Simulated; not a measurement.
**SiH₃+ (singlet): correlated methods under varied settings at scale of all distances = 1.295**

Aim: run SiH₃+ (singlet) at one geometry under a spread of methods and options, and see what each costs and gives.

Program: an electronic-structure code, Gaussian basis. Level of theory: the settings change from run to run. These are calculated values, not measurements.

8 further runs of the same task are left out: 2 for a known fault of the program, 6 that didn't finish.

## 1. The system

The geometry derives from a PBE0/def2-TZVP stationary point (not a proven minimum). All distances are scaled together.

4 atoms, charge 1, spin multiplicity 1.

Atoms are counted from 1 here; the program's logs count them from 0.

No contacts short enough for the rule that draws bonds.

## 2. NEVPT4(SD)(2,2)/cc-pVDZ

File in.yaml:

```yaml
crystal:
  periodic: [false, false, false]
  atoms:
    - {symbol: Si, position_ang: [0.000000, 0.000000, 0.000000]}
    - {symbol: H, position_ang: [1.906166, 0.018424, -0.000124]}
    - {symbol: H, position_ang: [-0.969039, 1.641572, -0.003762]}
    - {symbol: H, position_ang: [-0.937127, -1.659996, 0.003886]}
basis:
  gaussian: {orbitals: cc-pVDZ}
total_charge: 1
correlation: {method: fic_nevpt4_sd, electrons: valence, active_space: {window: {electrons: 2, orbitals: 2}, states: [{multiplicity: 1, weights: [1, 1]}]}}
```

On the command line:

```
$ dft run in.yaml --threads 1 --pin off --events-out ev --progress --plain --max-ram 2393MiB
```

The program printed:

```text
Functional definition: HF
  name "HF"
  cite "Fock, Z. Phys. 61, 126 (1930) doi:10.1007/BF01340294"
  parent pbe
  exchange = exact_x
  correlation = 0
594 factors; integrals over basis functions are off by at most 1.6e-7 eV
mean field evaluation 1: about -7896.9564 eV, gradient 6.6e0 eV
mean field evaluation 2: about -7896.9545 eV, gradient 6.6e0 eV
mean field evaluation 4: about -7897.2462 eV, gradient 3.6e-1 eV
mean field evaluation 8: about -7897.2467 eV, gradient 2.0e-5 eV
mean field -7897.24665155 eV, -290.2184614985 hartree, gradient 2.8e-6 eV, S^2 0.000000; 0 other end points of the search recorded, 0 dependent functions left out
reference -7897.24665155 eV, -290.2184614985 hartree; 8, 8 occupied and 25, 25 virtual orbitals, 594 factors
state -7897.08885596 eV, -290.2126626173 hartree
state -7892.85735953 eV, -290.0571579918 hartree
state -7897.08885596 eV, -290.2126626173 hartree; corrected -7900.67157446 eV, -290.3443250939 hartree
state -7892.85735953 eV, -290.0571579918 hartree; corrected -7896.97914687 eV, -290.2086308829 hartree
1 active orbitals were swapped for others, from the solution at -7894.97310274 eV, -290.1349101208 hartree to that at -7894.97310286 eV, -290.1349101250 hartree; typed "places" are swapped only where nearly empty or full, and so, without "given_window_search", are "orbital_numbers", "shells" and a window whose orbitals a file names under [Active]
Total energy: -7898.82536067 eV, -290.2764779884 hartree
```

Run time: 0.72 s. Hardware: 1 thread of Arm Neoverse V2, shared host.

From the report: 2 determinants; active occupations (of the averaged states) 1.50, 0.50.

## 3. CCSDT(Q)/STO-3G

File in.yaml:

```yaml
crystal:
  periodic: [false, false, false]
  atoms:
    - {symbol: Si, position_ang: [0.000000, 0.000000, 0.000000]}
    - {symbol: H, position_ang: [1.906166, 0.018424, -0.000124]}
    - {symbol: H, position_ang: [-0.969039, 1.641572, -0.003762]}
    - {symbol: H, position_ang: [-0.937127, -1.659996, 0.003886]}
basis:
  gaussian: {orbitals: STO-3G}
total_charge: 1
magnetization: {spin_polarized: false}
hamiltonian: {xc: {name: PBE0}}
correlation: {method: ccsdt_q, electrons: outside_noble_gas}
accuracy: high
output: {forces: true}
```

The command is unchanged.

The program printed, cut to the lines that bear on the results:

```text
Functional definition: PBE0
  name "PBE0"
  cite "Adamo & Barone, J. Chem. Phys. 110, 6158 (1999) doi:10.1063/1.478522"
  cite "Perdew, Burke & Ernzerhof, Phys. Rev. Lett. 77, 3865 (1996) doi:10.1103/PhysRevLett.77.3865"
  parent pbe
[...]
183 factors; integrals over basis functions are off by at most 1.0e-8 eV
[...]
mean field -7819.12127216 eV, -287.3474067611 hartree, gradient 8.5e-8 eV, S^2 0.000000; 0 other end points of the search recorded, 0 dependent functions left out
5 core orbitals not correlated: weight in the atoms' cores, before any rotation towards them, 1.000 or more for the frozen orbitals, at most 0.000 for the correlated occupied ones
reference -7806.33528941 eV, -286.8775305616 hartree; 3, 3 occupied and 4, 4 virtual orbitals, 183 factors
second order -1.92321545 eV of doubles, -0.04326664 eV of singles
cycle   1  -2.67929090 eV  change   -7.1e-1 eV  update   9.8e-2
[...]
cycle  22  -3.27765994 eV  change  -1.9e-10 eV  update  2.9e-10
perturbative correction -0.00646984 eV, -0.0002377623 hartree
[...]
Total energy: -7809.61941918 eV, -286.9982201049 hartree
Atom 0 at     0.000000     0.000000     0.000000 Å, force     0.000001     0.000000    -0.000000 eV/Å
Atom 1 at     1.906166     0.018424    -0.000124 Å, force    -4.112734    -0.039752     0.000268 eV/Å
Atom 2 at    -0.969039     1.641572    -0.003762 Å, force     2.090793    -3.541847     0.008117 eV/Å
Atom 3 at    -0.937127    -1.659996     0.003886 Å, force     2.021940     3.581598    -0.008384 eV/Å
Dipole moment:    -0.000000    -0.000000     0.000000 e Å
```

It took 1.5 s on 1 thread of Arm Neoverse V2, shared host.

From the report: correlation -3.2841 eV; T1 0.014; largest double amplitude 0.16. The orbitals are Kohn-Sham ones, so correlation energy and T1 don't compare with those on Hartree-Fock orbitals.

## 4. CCSD/STO-3G

in.yaml: that of step 3 with these lines changed.

```diff
@@ -10,6 +10,5 @@
 total_charge: 1
-magnetization: {spin_polarized: false}
-hamiltonian: {xc: {name: PBE0}}
-correlation: {method: ccsdt_q, electrons: outside_noble_gas}
-accuracy: high
+magnetization: {spin_polarized: true, initial_magnetization: 0}
+hamiltonian: {xc: {name: r2SCAN}}
+correlation: {method: ccsd, electrons: outside_noble_gas}
 output: {forces: true}
```

Launched as before.

The program printed, cut to the lines that bear on the results:

```text
Functional definition: r2SCAN
  name "r2SCAN"
  cite "Furness, Kaplan, Ning, Perdew & Sun, J. Phys. Chem. Lett. 11, 8208 (2020) doi:10.1021/acs.jpclett.0c02405"
  cite "Furness, Kaplan, Ning, Perdew & Sun, J. Phys. Chem. Lett. 11, 9248 (2020) doi:10.1021/acs.jpclett.0c03077"
  parent r2scan
[...]
128 factors; integrals over basis functions are off by at most 8.1e-6 eV
[...]
mean field -7821.84794494 eV, -287.4476101377 hartree, gradient 6.0e-6 eV, S^2 0.000000; 0 other end points of the search recorded, 0 dependent functions left out
5 core orbitals not correlated: weight in the atoms' cores, before any rotation towards them, 1.000 or more for the frozen orbitals, at most 0.000 for the correlated occupied ones
reference -7806.29215962 eV, -286.8759455711 hartree; 3, 3 occupied and 4, 4 virtual orbitals, 128 factors
second order -1.94176828 eV of doubles, -0.06497869 eV of singles
cycle   1  -2.71926357 eV  change   -7.1e-1 eV  update   9.5e-2
[...]
cycle  10  -3.19638411 eV  change   -3.4e-7 eV  update   2.0e-7
WARN: the results are in doubt because among natural orbitals full CI differs from the method by -0.128 eV
[...]
Total energy: -7809.48854373 eV, -286.9934105205 hartree
Atom 0 at     0.000000     0.000000     0.000000 Å, force     0.000002    -0.000000     0.000000 eV/Å
Atom 1 at     1.906166     0.018424    -0.000124 Å, force    -4.301236    -0.041574     0.000280 eV/Å
Atom 2 at    -0.969039     1.641572    -0.003762 Å, force     2.186621    -3.704182     0.008489 eV/Å
Atom 3 at    -0.937127    -1.659996     0.003886 Å, force     2.114613     3.745756    -0.008769 eV/Å
Dipole moment:    -0.000000    -0.000000     0.000000 e Å
In doubt: among natural orbitals full CI differs from the method by -0.128 eV
```

Wall time 1.3 s (1 thread of Arm Neoverse V2, shared host).

From the report: ⟨S²⟩ of the determinant 0.000 (pure singlet: 0.00); correlation -3.1964 eV; T1 0.018; largest double amplitude 0.15. The orbitals are Kohn-Sham ones, so correlation energy and T1 don't compare with those on Hartree-Fock orbitals. The program marks this result as in doubt; its last lines say why.

## 5. CASSCF(2,2)/cc-pVDZ

File in.yaml:

```yaml
crystal:
  periodic: [false, false, false]
  atoms:
    - {symbol: Si, position_ang: [0.000000, 0.000000, 0.000000]}
    - {symbol: H, position_ang: [1.906166, 0.018424, -0.000124]}
    - {symbol: H, position_ang: [-0.969039, 1.641572, -0.003762]}
    - {symbol: H, position_ang: [-0.937127, -1.659996, 0.003886]}
basis:
  gaussian: {orbitals: cc-pVDZ}
total_charge: 1
correlation: {active_space: {window: {electrons: 2, orbitals: 2}, states: [{multiplicity: 1, weights: [0.5, 0.5, 1]}]}}
```

Same command.

The program printed:

```text
Functional definition: HF
  name "HF"
  cite "Fock, Z. Phys. 61, 126 (1930) doi:10.1007/BF01340294"
  parent pbe
  exchange = exact_x
  correlation = 0
594 factors; integrals over basis functions are off by at most 1.6e-7 eV
mean field evaluation 1: about -7896.9564 eV, gradient 6.6e0 eV
mean field evaluation 2: about -7896.9545 eV, gradient 6.6e0 eV
mean field evaluation 4: about -7897.2462 eV, gradient 3.6e-1 eV
mean field evaluation 8: about -7897.2467 eV, gradient 2.0e-5 eV
mean field -7897.24665155 eV, -290.2184614985 hartree, gradient 2.8e-6 eV, S^2 0.000000; 0 other end points of the search recorded, 0 dependent functions left out
reference -7897.24665155 eV, -290.2184614985 hartree; 8, 8 occupied and 25, 25 virtual orbitals, 594 factors
state -7897.09899549 eV, -290.2130352384 hartree
state -7892.54267565 eV, -290.0455935725 hartree
state -7884.82263395 eV, -289.7618872731 hartree
Total energy: -7889.82173476 eV, -289.9456008393 hartree
```

Wall time 0.39 s (1 thread of Arm Neoverse V2, shared host).

From the report: 4 determinants; active occupations (of the averaged states) 1.25, 0.75.

## 6. CCSD on RHF/cc-pVDZ

in.yaml: that of step 5 with these lines changed.

```diff
@@ -10,2 +10,4 @@
 total_charge: 1
-correlation: {active_space: {window: {electrons: 2, orbitals: 2}, states: [{multiplicity: 1, weights: [0.5, 0.5, 1]}]}}
+magnetization: {spin_polarized: false}
+correlation: {method: ccsd, electrons: valence}
+accuracy: high
```

Launched as before.

The program printed, cut to the lines that bear on the results:

```text
Functional definition: HF
  name "HF"
  cite "Fock, Z. Phys. 61, 126 (1930) doi:10.1007/BF01340294"
  parent pbe
[...]
656 factors; integrals over basis functions are off by at most 4.0e-9 eV
[...]
mean field -7897.24665156 eV, -290.2184614987 hartree, gradient 1.6e-8 eV, S^2 0.000000; 0 other end points of the search recorded, 0 dependent functions left out
5 core orbitals not correlated: weight in the atoms' cores, before any rotation towards them, 1.000 or more for the frozen orbitals, at most 0.000 for the correlated occupied ones
reference -7897.24665156 eV, -290.2184614987 hartree; 3, 3 occupied and 25, 25 virtual orbitals, 656 factors
second order -2.56221069 eV of doubles, -0.00000000 eV of singles
cycle   1  -3.12878795 eV  change   -5.7e-1 eV  update   7.5e-2
[...]
cycle  20  -3.46825177 eV  change   3.5e-10 eV  update  2.6e-10
Total energy: -7900.71490333 eV, -290.3459174005 hartree
```

It took 0.42 s on 1 thread of Arm Neoverse V2, shared host.

From the report: correlation -3.4683 eV; T1 0.016; largest double amplitude 0.11.

## 7. BCCD(T) on RHF/def2-SVPD

in.yaml: that of step 6 with these lines changed.

```diff
@@ -8,6 +8,6 @@
 basis:
-  gaussian: {orbitals: cc-pVDZ}
+  gaussian: {orbitals: def2-SVPD}
 total_charge: 1
 magnetization: {spin_polarized: false}
-correlation: {method: ccsd, electrons: valence}
-accuracy: high
+correlation: {method: bccd_t, electrons: outside_noble_gas}
+output: {forces: true}
```

Same command.

The program printed, cut to the lines that bear on the results:

```text
Functional definition: HF
  name "HF"
  cite "Fock, Z. Phys. 61, 126 (1930) doi:10.1007/BF01340294"
  parent pbe
[...]
467 factors; integrals over basis functions are off by at most 1.5e-3 eV
[...]
mean field -7894.78549443 eV, -290.1280156423 hartree, gradient 2.3e-6 eV, S^2 0.000000; 0 other end points of the search recorded, 0 dependent functions left out
5 core orbitals not correlated: weight in the atoms' cores, before any rotation towards them, 1.000 or more for the frozen orbitals, at most 0.000 for the correlated occupied ones
reference -7894.78549443 eV, -290.1280156423 hartree; 3, 3 occupied and 40, 40 virtual orbitals, 467 factors
second order -2.61612795 eV of doubles, -0.00000000 eV of singles
cycle   1  -3.19114229 eV  change   -5.8e-1 eV  update   7.5e-2
[...]
cycle  10  -3.51588335 eV  change   -6.5e-6 eV  update   1.6e-6
perturbative correction -0.10612215 eV, -0.0038999171 hartree
[...]
Total energy: -7898.40749993 eV, -290.2611218894 hartree
Atom 0 at     0.000000     0.000000     0.000000 Å, force     0.000001     0.000000     0.000000 eV/Å
Atom 1 at     1.906166     0.018424    -0.000124 Å, force    -3.189973    -0.030833     0.000208 eV/Å
Atom 2 at    -0.969039     1.641572    -0.003762 Å, force     1.621688    -2.747174     0.006296 eV/Å
Atom 3 at    -0.937127    -1.659996     0.003886 Å, force     1.568284     2.778006    -0.006503 eV/Å
Dipole moment:    -0.000000     0.000000     0.000000 e Å
```

Run time: 1.1 s. Hardware: 1 thread of Arm Neoverse V2, shared host.

From the report: correlation -3.6220 eV; largest double amplitude 0.10.

## 8. CCSDT on RHF/6-31G*

in.yaml: that of step 7 with these lines changed.

```diff
@@ -8,6 +8,6 @@
 basis:
-  gaussian: {orbitals: def2-SVPD}
+  gaussian: {orbitals: "6-31G*"}
 total_charge: 1
 magnetization: {spin_polarized: false}
-correlation: {method: bccd_t, electrons: outside_noble_gas}
+correlation: {method: ccsdt, electrons: valence}
 output: {forces: true}
```

Launched as before.

The program printed, cut to the lines that bear on the results:

```text
Functional definition: HF
  name "HF"
  cite "Fock, Z. Phys. 61, 126 (1930) doi:10.1007/BF01340294"
  parent pbe
[...]
444 factors; integrals over basis functions are off by at most 5.1e-8 eV
[...]
mean field -7896.43558121 eV, -290.1886552132 hartree, gradient 1.4e-6 eV, S^2 0.000000; 0 other end points of the search recorded, 0 dependent functions left out
5 core orbitals not correlated: weight in the atoms' cores, before any rotation towards them, 1.000 or more for the frozen orbitals, at most 0.000 for the correlated occupied ones
reference -7896.43558121 eV, -290.1886552132 hartree; 3, 3 occupied and 17, 17 virtual orbitals, 444 factors
second order -2.18297265 eV of doubles, -0.00000000 eV of singles
cycle   1  -2.73126848 eV  change   -5.5e-1 eV  update   8.3e-2
[...]
cycle  12  -3.21696662 eV  change   -5.9e-7 eV  update   5.9e-7
[...]
Total energy: -7899.65254783 eV, -290.3068765558 hartree
Atom 0 at     0.000000     0.000000     0.000000 Å, force     0.000001    -0.000000     0.000000 eV/Å
Atom 1 at     1.906166     0.018424    -0.000124 Å, force    -3.056899    -0.029547     0.000199 eV/Å
Atom 2 at    -0.969039     1.641572    -0.003762 Å, force     1.554038    -2.632572     0.006033 eV/Å
Atom 3 at    -0.937127    -1.659996     0.003886 Å, force     1.502861     2.662119    -0.006232 eV/Å
Dipole moment:    -0.000000     0.000000    -0.000000 e Å
```

Wall time 0.69 s (1 thread of Arm Neoverse V2, shared host).

From the report: correlation -3.2170 eV; T1 0.016; largest double amplitude 0.13.

## 9. CISD/6-31++G**

in.yaml: that of step 8 with these lines changed.

```diff
@@ -8,6 +8,5 @@
 basis:
-  gaussian: {orbitals: "6-31G*"}
+  gaussian: {orbitals: "6-31++G**", fitting: {mean_field: def2-universal-jkfit}}
 total_charge: 1
-magnetization: {spin_polarized: false}
-correlation: {method: ccsdt, electrons: valence}
+correlation: {active_space: {ras: {orbitals: [3, 0, 33], electrons: 6, max_holes: 2, max_particles: 2}, fixed_orbitals: true}}
 output: {forces: true}
```

Launched as before.

The program printed, cut to the lines that bear on the results:

```text
Functional definition: HF
  name "HF"
  cite "Fock, Z. Phys. 61, 126 (1930) doi:10.1007/BF01340294"
  parent pbe
[...]
182 factors; integrals over basis functions are off by at most 4.2e-1 eV
[...]
mean field -7896.64709945 eV, -290.1964283652 hartree, gradient 1.8e-6 eV, S^2 0.000000; 0 other end points of the search recorded, 0 dependent functions left out
reference -7896.64709945 eV, -290.1964283652 hartree; 8, 8 occupied and 33, 33 virtual orbitals, 182 factors
state -7899.74524064 eV, -290.3102829540 hartree
[...]
Total energy: -7899.74524064 eV, -290.3102829540 hartree
Atom 0 at     0.000000     0.000000     0.000000 Å, force     0.000001     0.000000    -0.000000 eV/Å
Atom 1 at     1.906166     0.018424    -0.000124 Å, force    -3.472472    -0.033563     0.000226 eV/Å
Atom 2 at    -0.969039     1.641572    -0.003762 Å, force     1.765303    -2.990460     0.006853 eV/Å
Atom 3 at    -0.937127    -1.659996     0.003886 Å, force     1.707169     3.024023    -0.007079 eV/Å
Dipole moment:    -0.000000    -0.000000     0.000000 e Å
```

Run time: 0.69 s. Hardware: 1 thread of Arm Neoverse V2, shared host.

From the report: 4,184 determinants.

## 10. CCSD(T) on UHF/cc-pVDZ

File in.yaml:

```yaml
crystal:
  periodic: [false, false, false]
  atoms:
    - {symbol: Si, position_ang: [0.000000, 0.000000, 0.000000]}
    - {symbol: H, position_ang: [1.906166, 0.018424, -0.000124]}
    - {symbol: H, position_ang: [-0.969039, 1.641572, -0.003762]}
    - {symbol: H, position_ang: [-0.937127, -1.659996, 0.003886]}
basis:
  gaussian: {orbitals: cc-pVDZ}
total_charge: 1
magnetization: {spin_polarized: true, initial_magnetization: 0}
hamiltonian: {pseudopotentials: {relativity: scalar}}
correlation: {method: ccsd_t, electrons: valence}
accuracy: high
```

Same command.

The program printed, cut to the lines that bear on the results:

```text
Functional definition: HF
  name "HF"
  cite "Fock, Z. Phys. 61, 126 (1930) doi:10.1007/BF01340294"
  parent pbe
[...]
656 factors; integrals over basis functions are off by at most 4.0e-9 eV
[...]
mean field -7912.00021775 eV, -290.7606450558 hartree, gradient 7.0e-8 eV, S^2 0.000000; 4 other end points of the search recorded, 0 dependent functions left out
determinant -7912.00021775 eV, -290.7606450558 hartree, with singles and doubles -7915.47431625 eV, -290.8883158211 hartree
determinant -7909.30046650 eV, -290.6614310275 hartree, with singles and doubles -7911.80095789 eV, -290.7533223911 hartree
determinant -7908.95975869 eV, -290.6489102464 hartree, with singles and doubles -7911.84595239 eV, -290.7549759086 hartree
5 core orbitals not correlated: weight in the atoms' cores, before any rotation towards them, 1.000 or more for the frozen orbitals, at most 0.000 for the correlated occupied ones
reference -7912.00021775 eV, -290.7606450558 hartree; 3, 3 occupied and 25, 25 virtual orbitals, 656 factors
second order -2.56592520 eV of doubles, -0.00000000 eV of singles
cycle   1  -3.47395623 eV  change    1.4e-4 eV  update   3.3e-4
[...]
cycle  16  -3.47393429 eV  change   1.3e-10 eV  update  4.9e-10
perturbative correction -0.09722228 eV, -0.0035728530 hartree
Total energy: -7915.57137432 eV, -290.8918826394 hartree
Relativity: scalar
```

Wall time 0.96 s (1 thread of Arm Neoverse V2, shared host).

From the report: ⟨S²⟩ of the determinant 0.000 (pure singlet: 0.00); correlation -3.5712 eV; T1 0.016; largest double amplitude 0.11.

## 11. The runs in one table

Where basis and cores are those of an earlier FCI/cc-pVDZ run (-7900.8549 eV), and the state is the same kind, the miss against it is given. † marks a result that the program doubts.

```
                                           level         correlated  functions  energy (eV)  from FCI (meV)    time
NEVPT4(SD)(2,2)/cc-pVDZ (mean of several states)            valence         33   -7898.8254                  0.72 s
              CCSDT(Q)/STO-3G (on PBE0 orbitals)  outside noble gas         12   -7809.6194                   1.5 s
              CCSD/STO-3G (on r2SCAN orbitals) †  outside noble gas         12   -7809.4885                   1.3 s
    CASSCF(2,2)/cc-pVDZ (mean of several states)                            33   -7889.8217                  0.39 s
                             CCSD on RHF/cc-pVDZ            valence         33   -7900.7149           140.0  0.42 s
                        BCCD(T) on RHF/def2-SVPD  outside noble gas         48   -7898.4075                   1.1 s
                             CCSDT on RHF/6-31G*            valence         25   -7899.6525                  0.69 s
                                  CISD/6-31++G**  outside noble gas         41   -7899.7452                  0.69 s
         CCSD(T) on UHF/cc-pVDZ (relativity set)            valence         33   -7915.5714                  0.96 s
```

## 12. Outcome

| quantity | value |
| --- | --- |
| runs | 9 |
| quickest | CASSCF(2,2)/cc-pVDZ (mean of several states), 0.39 s |
| slowest | CCSDT(Q)/STO-3G (on PBE0 orbitals), 1.5 s |

**Reading.** Total energies in different bases, with other cores or another treatment of relativity can't be set against each other. CCSDT(Q)/STO-3G (on PBE0 orbitals) took 4 times as long as CASSCF(2,2)/cc-pVDZ (mean of several states); the jobs differ in more than the method.
